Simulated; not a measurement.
# The cluster AgI₂ (doublet): a spread of methods and bases

Aim: run the cluster AgI₂ (doublet) under a spread of inputs, and see what each costs and gives.

The runs use an electronic-structure code, Gaussian basis; the settings change from run to run.

5 further runs of the same task are left out: 1 for a known fault of the program, 1 that didn't finish, 3 set aside as unsound or not needed. Runs told in other sessions of the task aren't counted.

### Step 1. The relaxed structure

An earlier PBE0-D4 in a triple-zeta def2 set relaxation fixed the geometry. Ag, I take a core potential in def2 sets; no spin-orbit term is included.

3 atoms, charge 0, spin multiplicity 2.

Atoms are counted from 1 here; the program's logs count them from 0.

Bond lengths: Ag1–I2 2.574 Å, Ag1–I3 2.574 Å. Angles: I2–Ag1–I3 179.9°.

### Step 2. wB97X/def2-SVP

Contents of in.yaml:

```yaml
crystal:
  periodic: [false, false, false]
  atoms:
    - {symbol: Ag, position_ang: [-0.000460, 0.000442, 0.000402]}
    - {symbol: I, position_ang: [-1.800489, -0.143117, -1.833630]}
    - {symbol: I, position_ang: [1.800949, 0.142675, 1.833228]}
basis:
  gaussian: {orbitals: def2-SVP}
magnetization: {spin_polarized: true, initial_magnetization: 1}
hamiltonian: {xc: {name: wB97X}}
scf: {omitted_lower_state_checks: [starts]}
output: {forces: true}
```

The run is started by

```
$ dft run in.yaml --threads 4 --pin off --events-out ev --progress --plain --max-ram 3916MiB
```

The program printed, cut to the lines that bear on the results:

```text
Functional definition: wB97X
  name "wB97X"
  cite "Chai & Head-Gordon, J. Chem. Phys. 128, 084106 (2008) doi:10.1063/1.2834918"
  cite "Becke, J. Chem. Phys. 107, 8554 (1997) doi:10.1063/1.475007"
[...]
  # The coefficients of nought are those of the uniform gas.
[...]
      + exact_x_lr(omega)
[...]
      + integral(e_c_pw_opposite_spin*poly(b97_u_opposite, 1, cos1, cos2, cos3, cos4))
[...]
996 factors; integrals over basis functions are off by at most 2.7e-4 eV
206 factors; integrals over basis functions are off by at most 1.2e-5 eV
[...]
mean field -20205.02492818 eV, -742.5209706529 hartree, gradient 6.2e-7 eV, S^2 0.761996; 0 other end points of the search recorded, 0 dependent functions left out
[...]
reference -20205.02490170 eV, -742.5209696796 hartree; 35, 34 occupied and 48, 49 virtual orbitals, 996 factors
Total energy: -20205.02490170 eV, -742.5209696796 hartree
Atom 0 at    -0.000460     0.000442     0.000402 Å, force     0.000612    -0.000420    -0.000229 eV/Å
Atom 1 at    -1.800489    -0.143117    -1.833630 Å, force    -0.035760    -0.002604    -0.035983 eV/Å
Atom 2 at     1.800949     0.142675     1.833228 Å, force     0.035148     0.003023     0.036213 eV/Å
Dipole moment:    -0.000068     0.000155     0.000222 e Å
Checks for a lower state left out: starts
```

Run time: 41 s. Hardware: 4 threads of Intel Xeon 6975P-C, shared host.

Largest force 0.051 eV/Å, dipole 0.00 D, ⟨S²⟩ 0.762.

### Step 3. r2SCAN/def2-mTZVP

Options: atoms shaken by 0.15 Å, D3(BJ) with three-body dispersion, the search for lower states set to light.

Contents of in.yaml:

```yaml
crystal:
  periodic: [false, false, false]
  atoms:
    - {symbol: Ag, position_ang: [0.054018, -0.183912, -0.080214]}
    - {symbol: I, position_ang: [-1.974903, -0.058046, -1.946728]}
    - {symbol: I, position_ang: [1.839528, 0.055366, 1.740562]}
basis:
  gaussian: {orbitals: def2-mTZVP}
magnetization: {spin_polarized: true, initial_magnetization: 1}
hamiltonian: {xc: {name: r2SCAN}, dispersion: d3bjatm}
scf: {lower_state_search: light}
output: {forces: true}
```

The command is unchanged.

The program printed, cut to the lines that bear on the results:

```text
Functional definition: r2SCAN
  name "r2SCAN"
  cite "Furness, Kaplan, Ning, Perdew & Sun, J. Phys. Chem. Lett. 11, 8208 (2020) doi:10.1021/acs.jpclett.0c02405"
  cite "Furness, Kaplan, Ning, Perdew & Sun, J. Phys. Chem. Lett. 11, 9248 (2020) doi:10.1021/acs.jpclett.0c03077"
  parent r2scan
[...]
979 factors; their error is unknown
[...]
mean field -20206.83124609 eV, -742.5873516118 hartree, gradient 6.0e-6 eV, S^2 0.752652; 15 other end points of the search recorded, 0 dependent functions left out
[...]
reference -20206.83126078 eV, -742.5873521515 hartree; 35, 34 occupied and 70, 71 virtual orbitals, 979 factors
Total energy: -20206.85962559 eV, -742.5883945391 hartree
Atom 0 at     0.054018    -0.183912    -0.080214 Å, force    -0.856066     0.074564    -0.776618 eV/Å
Atom 1 at    -1.974903    -0.058046    -1.946728 Å, force     0.641873    -0.069519     0.575375 eV/Å
Atom 2 at     1.839528     0.055366     1.740562 Å, force     0.214193    -0.005045     0.201243 eV/Å
Dipole moment:     0.026205    -0.044836     0.002111 e Å
```

It took 20 s on 4 threads of Intel Xeon 6975P-C, shared host.

Largest force 1.158 eV/Å, dipole 0.25 D, ⟨S²⟩ 0.753.

### Step 4. PBE/def2-SVP

Set apart from the defaults: a point charge of -1.00 e beside it.

Contents of in.yaml:

```yaml
crystal:
  periodic: [false, false, false]
  atoms:
    - {symbol: Ag, position_ang: [-0.000460, 0.000442, 0.000402]}
    - {symbol: I, position_ang: [-1.800489, -0.143117, -1.833630]}
    - {symbol: I, position_ang: [1.800949, 0.142675, 1.833228]}
basis:
  gaussian: {orbitals: def2-SVP, point_charges: [{charge: -1.00, position_ang: [6.788, 0.214, 0.941]}]}
magnetization: {spin_polarized: true, initial_magnetization: 1}
hamiltonian: {xc: {name: PBE}}
scf: {omitted_lower_state_checks: [starts]}
output: {forces: true}
```

The command is unchanged.

The program printed, cut to the lines that bear on the results:

```text
Functional definition: PBE
  name "PBE"
  cite "Perdew, Burke & Ernzerhof, Phys. Rev. Lett. 77, 3865 (1996) doi:10.1103/PhysRevLett.77.3865"
  parent pbe
[...]
914 factors; their error is unknown
[...]
mean field -20202.26565014 eV, -742.4195690551 hartree, gradient 7.4e-6 eV, S^2 0.751191; 0 other end points of the search recorded, 0 dependent functions left out
[...]
reference -20202.26568574 eV, -742.4195703633 hartree; 35, 34 occupied and 48, 49 virtual orbitals, 914 factors
Total energy: -20202.26568574 eV, -742.4195703633 hartree
Atom 0 at    -0.000460     0.000442     0.000402 Å, force     0.083721     0.002487     0.015505 eV/Å
Atom 1 at    -1.800489    -0.143117    -1.833630 Å, force    -0.237633    -0.016607    -0.203836 eV/Å
Atom 2 at     1.800949     0.142675     1.833228 Å, force     0.235964     0.015158     0.171296 eV/Å
Dipole moment:     0.549352     0.033479     0.371909 e Å
Checks for a lower state left out: starts
```

Run time: 1.6 s. Hardware: 4 threads of Intel Xeon 6975P-C, shared host.

Largest force 0.314 eV/Å, dipole 3.19 D, ⟨S²⟩ 0.751.

### Step 5. The runs in one table

```csv
level,charge,multiplicity,geometry,functions,energy (eV),time
wB97X/def2-SVP,0,2,relaxed,83,-20205.025,41 s
r2SCAN/def2-mTZVP,0,2,shaken,105,-20206.860,20 s
PBE/def2-SVP,0,2,"relaxed, point charge",83,-20202.266,1.6 s
```

### Step 6. Summary of results

```
quantity                 value
    runs                     3
quickest   PBE/def2-SVP, 1.6 s
 slowest  wB97X/def2-SVP, 41 s
```

**Reading.** The runs differ in state or geometry as well as level, so their energies can't be set against each other. Run time spans a factor of 26, from PBE/def2-SVP to wB97X/def2-SVP. The jobs differ in tasks and options as well as level. At the PBE0-D4/def2-TZVP geometry and in the same state, the sound runs without point charges leave forces up to 0.05 eV/Å (wB97X/def2-SVP), against 1.2 eV/Å where the atoms were moved.
